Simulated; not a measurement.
**CH2ClF: energies up the ladder**

Aim: energies up the ladder, for CH2ClF, with the cost of each level.

Program: an electronic-structure code. Level of theory: the levels named in each step. These are calculated values, not measurements.

**Experimental background.**

From NIST CCCBDB Release 22 (SRD 101), experimental dipoles, for the gas of CH2ClF: dipole moment 1.82 D.

The runs below are set against these values where they give the same quantity.

## Step 1: The structure to begin with

Bond lengths: F1–C2 1.350 Å, C2–Cl3 1.777 Å, C2–H4 1.093 Å, C2–H5 1.093 Å. Angles: F1–C2–Cl3 110.0°, F1–C2–H4 108.3°, F1–C2–H5 108.3°, Cl3–C2–H4 108.8°, Cl3–C2–H5 108.8°, H4–C2–H5 112.7°.

As a file:

```xyz
5

F    -1.3709    0.7265   -0.0608
C    -0.7202   -0.4490    0.0682
Cl    1.0350   -0.1812    0.0016
H    -0.9744   -0.8765    1.0419
H    -1.0098   -1.0945   -0.7653
```

## Step 2: A rough first relaxation, PBE-D4/def2-SVP

This run stands in another session on the same molecule. It ended at:

```xyz
5

F    -1.3913    0.7488   -0.0631
C    -0.7310   -0.4308    0.0663
Cl    1.0469   -0.1948    0.0030
H    -0.9647   -0.8892    1.0494
H    -1.0003   -1.1086   -0.7700
```

## Step 3: Relaxation, PBE0-D4/def2-TZVPP

This run stands in another session on the same molecule. It ended at:

```xyz
5

F    -1.3781    0.7368   -0.0619
C    -0.7249   -0.4424    0.0676
Cl    1.0225   -0.1924    0.0032
H    -0.9624   -0.8801    1.0354
H    -0.9975   -1.0965   -0.7586
```

## Step 4: Frequencies, PBE0-D4/def2-TZVPP

input.yaml reads:

```yaml
crystal:
  periodic: [false, false, false]
  atoms:
    - { symbol: F, position_ang: [-1.37807033, 0.73683915, -0.06191076] }
    - { symbol: C, position_ang: [-0.72485333, -0.4424392, 0.06755625] }
    - { symbol: Cl, position_ang: [1.02246621, -0.19241642, 0.00319284] }
    - { symbol: H, position_ang: [-0.96235689, -0.88009947, 1.03543085] }
    - { symbol: H, position_ang: [-0.99747565, -1.09651408, -0.75863919] }
basis:
  gaussian: { orbitals: def2-TZVPP }
hamiltonian:
  xc: pbe0
  dispersion: d4
phonons: {}
```

On the command line:

```sh
$ dft run input.yaml --threads 4 --pin off --max-ram 10240MiB --backend cpu --events-out ev --progress --plain --runs-dir out
```

The program printed, cut to the lines that bear on the results:

```text
Warning: RAYON_NUM_THREADS=4 ignored (pool sized by the plan → 4); use --threads N
[...]
Functional definition: PBE0
[...]
779 factors; their error is unknown
[...]
mean field -16302.97806361 eV, -599.1233932823 hartree, gradient 6.9e-5 eV, S^2 0.000000; 0 other end points of the search recorded, 0 dependent functions left out
[...]
reference -16302.97808359 eV, -599.1233940164 hartree; 17, 17 occupied and 115, 115 virtual orbitals, 779 factors
[...]
779 factors; their error is unknown
[...]
mean field -16302.97797031 eV, -599.1233898537 hartree, gradient 1.7e-6 eV, S^2 0.000000; 0 other end points of the search recorded, 0 dependent functions left out
[...]
reference -16302.97799028 eV, -599.1233905874 hartree; 17, 17 occupied and 115, 115 virtual orbitals, 779 factors
[...]
779 factors; their error is unknown
mean field -16302.97796216 eV, -599.1233895542 hartree, gradient 1.7e-6 eV, S^2 0.000000; 0 other end points of the search recorded, 0 dependent functions left out
[...]
reference -16302.97798215 eV, -599.1233902886 hartree; 17, 17 occupied and 115, 115 virtual orbitals, 779 factors
[...]
779 factors; their error is unknown
[...]
mean field -16302.97803224 eV, -599.1233921295 hartree, gradient 1.7e-6 eV, S^2 0.000000; 0 other end points of the search recorded, 0 dependent functions left out
[...]
reference -16302.97805222 eV, -599.1233928637 hartree; 17, 17 occupied and 115, 115 virtual orbitals, 779 factors
[...]
779 factors; their error is unknown
[...]
mean field -16302.97803127 eV, -599.1233920937 hartree, gradient 1.7e-6 eV, S^2 0.000000; 0 other end points of the search recorded, 0 dependent functions left out
[...]
reference -16302.97805125 eV, -599.1233928280 hartree; 17, 17 occupied and 115, 115 virtual orbitals, 779 factors
[...]
779 factors; their error is unknown
mean field -16302.97797531 eV, -599.1233900373 hartree, gradient 1.7e-6 eV, S^2 0.000000; 0 other end points of the search recorded, 0 dependent functions left out
[...]
reference -16302.97799529 eV, -599.1233907717 hartree; 17, 17 occupied and 115, 115 virtual orbitals, 779 factors
[...]
779 factors; their error is unknown
mean field -16302.97797670 eV, -599.1233900883 hartree, gradient 1.7e-6 eV, S^2 0.000000; 0 other end points of the search recorded, 0 dependent functions left out
[...]
reference -16302.97799667 eV, -599.1233908221 hartree; 17, 17 occupied and 115, 115 virtual orbitals, 779 factors
Total energy: -16303.02724846 eV, -599.1252007920 hartree
Atom 0 at    -1.378070     0.736839    -0.061911 Å, force     0.000110     0.000901    -0.000111 eV/Å
Atom 1 at    -0.724853    -0.442439     0.067556 Å, force    -0.000298    -0.000358     0.000049 eV/Å
Atom 2 at     1.022466    -0.192416     0.003193 Å, force    -0.000428     0.000069     0.000000 eV/Å
Atom 3 at    -0.962357    -0.880099     1.035431 Å, force     0.000305    -0.000321    -0.000095 eV/Å
Atom 4 at    -0.997476    -1.096514    -0.758639 Å, force     0.000310    -0.000291     0.000157 eV/Å
Dipole moment:    -0.169152    -0.328083     0.042887 e Å
Vibrations: 388.40 769.68 1010.07 1112.03 1260.02 1374.20 1499.27 3095.56 3171.13 cm⁻¹, zero-point energy 0.848074 eV
```

Wall time 8.9 s (4 threads of Intel Xeon Platinum 8488C (Sapphire Rapids), shared host); peak memory 0.23 GiB.

Harmonic frequencies (cm⁻¹; negative: imaginary): 388, 770, 1010, 1112, 1260, 1374, 1499, 3096, 3171.

## Step 5: Single point, PBE-D4/def2-TZVPP

Changes to input.yaml since step 4:

```diff
@@ -11,4 +11,3 @@
 hamiltonian:
-  xc: pbe0
+  xc: pbe
   dispersion: d4
-phonons: {}
```

On the command line:

```sh
$ dft run input.yaml --threads 4 --pin off --max-ram 10240MiB --backend cpu --events-out ev --progress --plain --runs-dir out
```

The program printed:

```text
Warning: RAYON_NUM_THREADS=4 ignored (pool sized by the plan → 4); use --threads N
Engine: dft, x86_64-unknown-linux-gnu
Functional definition: PBE
  parameter kappa = 0.804
  parameter beta = 0.06672455060314922
  exchange = pbe_x(kappa = kappa, mu = beta*pi^2/3)
  correlation = pbe_c(beta = beta)
748 factors; their error is unknown
mean field evaluation 1: about -16299.0540 eV, gradient 3.7e1 eV
mean field evaluation 2: about -16294.9462 eV, gradient 5.6e1 eV
mean field evaluation 4: about -16301.8929 eV, gradient 2.7e0 eV
mean field evaluation 8: about -16301.8828 eV, gradient 3.5e-1 eV
mean field evaluation 16: about -16301.8829 eV, gradient 1.6e-5 eV
mean field -16301.88291027 eV, -599.0831471393 hartree, gradient 1.6e-5 eV, S^2 0.000000; 0 other end points of the search recorded, 0 dependent functions left out
reference -16301.88293756 eV, -599.0831481424 hartree; 17, 17 occupied and 115, 115 virtual orbitals, 748 factors
Total energy: -16301.94298412 eV, -599.0853548125 hartree
```

Wall time 0.43 s (4 threads of Intel Xeon Platinum 8488C (Sapphire Rapids), shared host); peak memory 0.14 GiB.

## Step 6: Single point, r2SCAN-D4/def2-TZVPP

Changes to input.yaml since step 5:

```diff
@@ -11,3 +11,3 @@
 hamiltonian:
-  xc: pbe
+  xc: r2scan
   dispersion: d4
```

On the command line:

```sh
$ dft run input.yaml --threads 4 --pin off --max-ram 10240MiB --backend cpu --events-out ev --progress --plain --runs-dir out
```

The program printed:

```text
Warning: RAYON_NUM_THREADS=4 ignored (pool sized by the plan → 4); use --threads N
[... 1 set-up line as earlier in the session ...]
Functional definition: r2SCAN
  parameter k0 = 0.174
  parameter k1 = 0.065
  parameter a1 = 4.9479
  exchange = r2scan_x(k0 = k0, k1 = k1, a1 = a1)
  correlation = r2scan_c
748 factors; their error is unknown
mean field evaluation 1: about -16306.2506 eV, gradient 3.2e1 eV
mean field evaluation 2: about -16304.2398 eV, gradient 4.5e1 eV
mean field evaluation 4: about -16308.3626 eV, gradient 1.5e0 eV
mean field evaluation 8: about -16308.3663 eV, gradient 3.4e-2 eV
mean field evaluation 16: about -16308.3448 eV, gradient 7.6e-5 eV
mean field -16308.34480026 eV, -599.3206172163 hartree, gradient 7.6e-5 eV, S^2 0.000000; 0 other end points of the search recorded, 0 dependent functions left out
reference -16308.34480754 eV, -599.3206174841 hartree; 17, 17 occupied and 115, 115 virtual orbitals, 748 factors
Total energy: -16308.35834379 eV, -599.3211149319 hartree
```

Wall time 0.82 s (4 threads of Intel Xeon Platinum 8488C (Sapphire Rapids), shared host); peak memory 0.16 GiB.

## Step 7: Single point, B3LYP-D4/def2-TZVPP

Changes to input.yaml since step 6:

```diff
@@ -11,3 +11,3 @@
 hamiltonian:
-  xc: r2scan
+  xc: { name: B3LYP }
   dispersion: d4
```

On the command line:

```sh
$ dft run input.yaml --threads 4 --pin off --max-ram 10240MiB --backend cpu --events-out ev --progress --plain --runs-dir out
```

The program printed:

```text
Warning: RAYON_NUM_THREADS=4 ignored (pool sized by the plan → 4); use --threads N
[... 1 set-up line as earlier in the session ...]
Functional definition: B3LYP
  parameter a0 = 0.2
  parameter ax = 0.72
  parameter ac = 0.81
  exchange = (1 - a0 - ax)*slater_x + ax*b88_x + a0*exact_x
  correlation = (1 - ac)*vwn_rpa_c + ac*lyp_c
767 factors; their error is unknown
mean field evaluation 1: about -16309.8205 eV, gradient 2.9e1 eV
mean field evaluation 2: about -16308.9508 eV, gradient 3.7e1 eV
mean field evaluation 4: about -16311.4244 eV, gradient 1.5e0 eV
mean field evaluation 8: about -16311.4265 eV, gradient 1.8e-2 eV
mean field evaluation 16: about -16311.4516 eV, gradient 5.3e-5 eV
mean field -16311.45164758 eV, -599.4347917496 hartree, gradient 5.3e-5 eV, S^2 0.000000; 0 other end points of the search recorded, 0 dependent functions left out
reference -16311.45184162 eV, -599.4347988804 hartree; 17, 17 occupied and 115, 115 virtual orbitals, 767 factors
Total energy: -16311.54962047 eV, -599.4383921869 hartree
```

Run time: 0.57 s. Hardware: 4 threads of Intel Xeon Platinum 8488C (Sapphire Rapids), shared host; peak memory 0.21 GiB.

## Step 8: Single point, wB97M-V/def2-TZVPP

Changes to input.yaml since step 7:

```diff
@@ -11,3 +11,2 @@
 hamiltonian:
-  xc: { name: B3LYP }
-  dispersion: d4
+  xc: { name: wB97M-V }
```

On the command line:

```sh
$ dft run input.yaml --threads 4 --pin off --max-ram 10240MiB --backend cpu --events-out ev --progress --plain --runs-dir out
```

The program printed, cut to the lines that bear on the results:

```text
Warning: RAYON_NUM_THREADS=4 ignored (pool sized by the plan → 4); use --threads N
[...]
Functional definition: wB97M-V
[...]
  gx(w, u) = 1 - cx + cx01*u + cx10*w
  gss(w, u) = css00 + css04*u^4 + css10*w + css20*w^2 + css43*w^4*u^3
  gos(w, u) = cos00 + cos10*w + (cos20 + cos21*u)*w^2 + (cos60 + cos61*u)*w^6
[...]
      + integral(e_c_pw_mod_opposite_spin*gos(b97_w_opposite, b97_u_opposite)) + vv10(b, c)
764 factors; their error is unknown
147 factors; integrals over basis functions are off by at most 3.6e-5 eV
[...]
mean field -16309.10631149 eV, -599.3486022378 hartree, gradient 1.8e-5 eV, S^2 0.000000; 0 other end points of the search recorded, 0 dependent functions left out
reference -16309.10634260 eV, -599.3486033811 hartree; 17, 17 occupied and 115, 115 virtual orbitals, 764 factors
Total energy: -16309.10634260 eV, -599.3486033811 hartree
```

It took 1.3 s on 4 threads of Intel Xeon Platinum 8488C (Sapphire Rapids), shared host; peak memory 0.28 GiB.

## Step 9: Single point, B2PLYP/def2-TZVPP

Changes to input.yaml since step 8:

```diff
@@ -11,2 +11,2 @@
 hamiltonian:
-  xc: { name: wB97M-V }
+  xc: { name: B2PLYP }
```

On the command line:

```sh
$ dft run input.yaml --threads 4 --pin off --max-ram 10240MiB --backend cpu --events-out ev --progress --plain --runs-dir out
```

The program printed, cut to the lines that bear on the results:

```text
Warning: RAYON_NUM_THREADS=4 ignored (pool sized by the plan → 4); use --threads N
[...]
Functional definition: B2PLYP
[...]
803 factors; integrals over basis functions are off by at most 9.0e-4 eV
[...]
mean field -16299.61719250 eV, -598.9998835469 hartree, gradient 7.1e-6 eV, S^2 0.000000; 0 other end points of the search recorded, 0 dependent functions left out
7 core orbitals not correlated: weight in the atoms' cores, before any rotation towards them, 1.000 or more for the frozen orbitals, at most 0.000 for the correlated occupied ones
reference -16299.61731453 eV, -598.9998880315 hartree; 10, 10 occupied and 115, 115 virtual orbitals, 803 factors
second order -19.93516597 eV of doubles, -0.00000000 eV of singles
Total energy: -16304.99980934 eV, -599.1976910675 hartree
```

It took 0.87 s on 4 threads of Intel Xeon Platinum 8488C (Sapphire Rapids), shared host; peak memory 0.21 GiB.

## Step 10: Single point, LDA/def2-TZVPP

Changes to input.yaml since step 9:

```diff
@@ -11,2 +11,2 @@
 hamiltonian:
-  xc: { name: B2PLYP }
+  xc: lda
```

On the command line:

```sh
$ dft run input.yaml --threads 4 --pin off --max-ram 10240MiB --backend cpu --events-out ev --progress --plain --runs-dir out
```

The program printed:

```text
Warning: RAYON_NUM_THREADS=4 ignored (pool sized by the plan → 4); use --threads N
[... 1 set-up line as earlier in the session ...]
Functional definition: SPW92
  exchange = slater_x
  correlation = pw_c
748 factors; their error is unknown
mean field evaluation 1: about -16240.1217 eV, gradient 3.8e1 eV
mean field evaluation 2: about -16235.4991 eV, gradient 5.8e1 eV
mean field evaluation 4: about -16243.1815 eV, gradient 2.9e0 eV
mean field evaluation 8: about -16243.1744 eV, gradient 3.4e-1 eV
mean field evaluation 16: about -16243.1745 eV, gradient 1.4e-5 eV
mean field -16243.17447695 eV, -596.9256520086 hartree, gradient 1.4e-5 eV, S^2 0.000000; 0 other end points of the search recorded, 0 dependent functions left out
reference -16243.17450224 eV, -596.9256529383 hartree; 17, 17 occupied and 115, 115 virtual orbitals, 748 factors
Total energy: -16243.17450224 eV, -596.9256529383 hartree
```

It took 0.29 s on 4 threads of Intel Xeon Platinum 8488C (Sapphire Rapids), shared host; peak memory 0.14 GiB.

## Step 11: Single point, PBE0-D4/def2-SVP

Changes to input.yaml since step 10:

```diff
@@ -9,4 +9,5 @@
 basis:
-  gaussian: { orbitals: def2-TZVPP }
+  gaussian: { orbitals: def2-SVP }
 hamiltonian:
-  xc: lda
+  xc: pbe0
+  dispersion: d4
```

On the command line:

```sh
$ dft run input.yaml --threads 4 --pin off --max-ram 10240MiB --backend cpu --events-out ev --progress --plain --runs-dir out
```

The program printed:

```text
Warning: RAYON_NUM_THREADS=4 ignored (pool sized by the plan → 4); use --threads N
[... 2 set-up lines as earlier in the session ...]
  parameter a = 0.25
[... 2 set-up lines as earlier in the session ...]
  exchange = (1 - a)*pbe_x(kappa = kappa, mu = beta*pi^2/3) + a*exact_x
[... 1 set-up line as earlier in the session ...]
541 factors; integrals over basis functions are off by at most 1.3e-3 eV
mean field evaluation 1: about -16293.1074 eV, gradient 2.0e1 eV
mean field evaluation 2: about -16293.0798 eV, gradient 2.1e1 eV
mean field evaluation 4: about -16293.8237 eV, gradient 6.9e-1 eV
mean field evaluation 8: about -16293.9696 eV, gradient 4.9e-2 eV
mean field evaluation 16: about -16293.9696 eV, gradient 5.9e-5 eV
mean field -16293.96963167 eV, -598.7923395147 hartree, gradient 5.9e-5 eV, S^2 0.000000; 0 other end points of the search recorded, 0 dependent functions left out
reference -16293.96964723 eV, -598.7923400862 hartree; 17, 17 occupied and 39, 39 virtual orbitals, 541 factors
Total energy: -16294.01881210 eV, -598.7941468619 hartree
```

It took 0.28 s on 4 threads of Intel Xeon Platinum 8488C (Sapphire Rapids), shared host; peak memory 0.11 GiB.

## Step 12: Single point, PBE-D4/def2-SVP

Changes to input.yaml since step 11:

```diff
@@ -11,3 +11,3 @@
 hamiltonian:
-  xc: pbe0
+  xc: pbe
   dispersion: d4
```

On the command line:

```sh
$ dft run input.yaml --threads 4 --pin off --max-ram 10240MiB --backend cpu --events-out ev --progress --plain --runs-dir out
```

The program printed, cut to the lines that bear on the results:

```text
Warning: RAYON_NUM_THREADS=4 ignored (pool sized by the plan → 4); use --threads N
[... 6 set-up lines as earlier in the session ...]
617 factors; their error is unknown
mean field evaluation 1: about -16291.0367 eV, gradient 2.8e1 eV
mean field evaluation 2: about -16289.3257 eV, gradient 3.9e1 eV
mean field evaluation 4: about -16292.8048 eV, gradient 1.2e0 eV
mean field evaluation 8: about -16292.8073 eV, gradient 1.2e-2 eV
mean field -16292.77209677 eV, -598.7483309186 hartree, gradient 4.8e-5 eV, S^2 0.000000; 0 other end points of the search recorded, 0 dependent functions left out
reference -16292.77211695 eV, -598.7483316605 hartree; 17, 17 occupied and 39, 39 virtual orbitals, 617 factors
Total energy: -16292.83216351 eV, -598.7505383306 hartree
```

It took 0.22 s on 4 threads of Intel Xeon Platinum 8488C (Sapphire Rapids), shared host; peak memory 0.1 GiB.

## Step 13: Single point, CCSD(T)/def2-TZVPP

Changes to input.yaml since step 12:

```diff
@@ -9,5 +9,4 @@
 basis:
-  gaussian: { orbitals: def2-SVP }
-hamiltonian:
-  xc: pbe
-  dispersion: d4
+  gaussian: { orbitals: def2-TZVPP }
+correlation:
+  method: ccsd_t
```

On the command line:

```sh
$ dft run input.yaml --threads 4 --pin off --max-ram 10240MiB --backend cpu --events-out ev --progress --plain --runs-dir out
```

The program printed, cut to the lines that bear on the results:

```text
Warning: RAYON_NUM_THREADS=4 ignored (pool sized by the plan → 4); use --threads N
[...]
Functional definition: HF
[...]
803 factors; integrals over basis functions are off by at most 9.0e-4 eV
[...]
mean field -16273.30564311 eV, -598.0329519417 hartree, gradient 1.3e-6 eV, S^2 0.000000; 0 other end points of the search recorded, 0 dependent functions left out
7 core orbitals not correlated: weight in the atoms' cores, before any rotation towards them, 1.000 or more for the frozen orbitals, at most 0.000 for the correlated occupied ones
reference -16273.30564311 eV, -598.0329519417 hartree; 10, 10 occupied and 115, 115 virtual orbitals, 803 factors
second order -16.62378183 eV of doubles, -0.00000000 eV of singles
cycle   1  -16.91663104 eV  change   -2.9e-1 eV  update   7.8e-2
[...]
cycle   9  -17.34255750 eV  change   -7.4e-6 eV  update   1.3e-5
perturbative correction -0.62225077 eV, -0.0228672941 hartree
Total energy: -16291.27045138 eV, -598.6931464687 hartree
```

Run time: 2.3 s. Hardware: 4 threads of Intel Xeon Platinum 8488C (Sapphire Rapids), shared host; peak memory 0.55 GiB.

## Step 14: Single point, CCSD(T)/def2-QZVPP

Changes to input.yaml since step 13:

```diff
@@ -9,3 +9,3 @@
 basis:
-  gaussian: { orbitals: def2-TZVPP }
+  gaussian: { orbitals: def2-QZVPP.json }
 correlation:
```

On the command line:

```sh
$ dft run input.yaml --threads 4 --pin off --max-ram 10240MiB --backend cpu --events-out ev --progress --plain --runs-dir out
```

The program printed, cut to the lines that bear on the results:

```text
Warning: RAYON_NUM_THREADS=4 ignored (pool sized by the plan → 4); use --threads N
[...]
[... 1 set-up line as earlier in the session ...]
[...]
1477 factors; integrals over basis functions are off by at most 5.6e-4 eV
[...]
mean field -16273.82583184 eV, -598.0520685247 hartree, gradient 2.2e-6 eV, S^2 0.000000; 0 other end points of the search recorded, 0 dependent functions left out
7 core orbitals not correlated: weight in the atoms' cores, before any rotation towards them, 1.000 or more for the frozen orbitals, at most 0.000 for the correlated occupied ones
reference -16273.82583184 eV, -598.0520685247 hartree; 10, 10 occupied and 227, 227 virtual orbitals, 1477 factors
second order -18.13227940 eV of doubles, -0.00000000 eV of singles
cycle   1  -18.26190652 eV  change   -1.3e-1 eV  update   7.9e-2
[...]
cycle   9  -18.70260780 eV  change   -1.3e-5 eV  update   1.5e-5
perturbative correction -0.73329983 eV, -0.0269482717 hartree
Total energy: -16293.26173947 eV, -598.7663249560 hartree
```

Wall time 16 s (4 threads of Intel Xeon Platinum 8488C (Sapphire Rapids), shared host); peak memory 3.2 GiB.

## Step 15: Extrapolation to the basis-set limit

CCSD(T)/CBS estimate, frozen core: CCSD(T) correlation extrapolated, from def2-TZVPP and def2-QZVPP: mean field -16273.8975 eV, total -16294.4231 eV. The exponents are 7.88 (mean field) and 2.97 (correlation).

## Step 16: The levels compared

| level | F1–C2 (Å) | C2–Cl3 (Å) | rotational constants (MHz) | dipole (D) | highest frequency (cm⁻¹) | CPU time |
| --- | --- | --- | --- | --- | --- | --- |
| PBE0-D4/def2-TZVPP | 1.3543 | 1.7663 | 42612, 5717.9, 5212.6 | 1.78 | 3171 | 16 s |

Constants are for the commonest isotopes at the equilibrium geometry; times are CPU times of the relaxations.

## Step 17: Total energies

| level | energy (eV) | CPU time |
| --- | --- | --- |
| PBE-D4/def2-TZVPP | -16301.9430 | 1.2 s |
| r2SCAN-D4/def2-TZVPP | -16308.3583 | 2.3 s |
| B3LYP-D4/def2-TZVPP | -16311.5496 | 1.8 s |
| wB97M-V/def2-TZVPP | -16309.1063 | 4.5 s |
| B2PLYP/def2-TZVPP | -16304.9998 | 2.7 s |
| LDA/def2-TZVPP | -16243.1745 | 0.78 s |
| PBE0-D4/def2-SVP | -16294.0188 | 0.78 s |
| PBE-D4/def2-SVP | -16292.8322 | 0.54 s |
| CCSD(T)/def2-TZVPP | -16291.2705 | 7.6 s |
| CCSD(T)/def2-QZVPP | -16293.2617 | 58 s |
| CCSD(T)/CBS | -16294.4231 | - |

## Step 18: What came out

```
                         quantity             value
      F1–C2 at PBE0-D4/def2-TZVPP           1.354 Å
     C2–Cl3 at PBE0-D4/def2-TZVPP           1.766 Å
frequencies at PBE0-D4/def2-TZVPP  388 to 3171 cm⁻¹
            energy at CCSD(T)/CBS     -16294.423 eV
```

What this shows: A measured dipole moment of CH2ClF is 1.82 D (NIST CCCBDB Release 22 (SRD 101), experimental dipoles); the calculated 1.78 D misses it by -1.9 %. That is PBE0-D4/def2-TZVPP. No mode is imaginary, so the geometry is a minimum. These totals serve in differences with atoms or fragments at the same level; alone they don't rank the methods.
